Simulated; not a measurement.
According to the unnamed program at the r²SCAN level (PAW), BN in the zinc blende structure (F-43m) relaxes to a = 3.610 Å. N has 4 nearest neighbours from 1.56 Å (tetrahedral); B has 4 nearest neighbours from 1.56 Å (tetrahedral). Against the elements it lies at -1.31 eV/atom, with no fitted shifts.

It is gapped at this level: 5.00 eV (indirect). The valence maximum lies at Γ and the conduction minimum at X (3 equivalent valleys). The screened hybrid HSE06 puts the gap at 5.79 eV. The electron mass is 0.29, 0.29, 0.87 mₑ (principal values).

The bulk modulus is 3920 kbar. Bader charges are N -2.26, B +2.26 e.

Measured, for comparison: gap (eV) 6.20 [room temperature; 300 K; as given in arXiv:1206.3780] against 5.00; HSE06 5.79; a (Å) 3.593 [static lattice; 0 K; as given in Tamar Goldzak, Xiao Wang, Hong-Zhou Ye et al., The Journal of Chemical Physics (2022), arXiv:2208.04865] against 3.610; B₀ (GPa) 410 [static lattice; 0 K; as given in Daniel Mejia-Rodriguez, S. B. Trickey, Physical review. B. (2018), arXiv:1807.09216] against 392. The calculation is for a static lattice.

The cell was relaxed with r²SCAN under the symmetry of its start. The references are the lowest solids computed at this level, not always the standard phases (solids in place of the gases).

Potentials: the later of the program's two PAW sets.
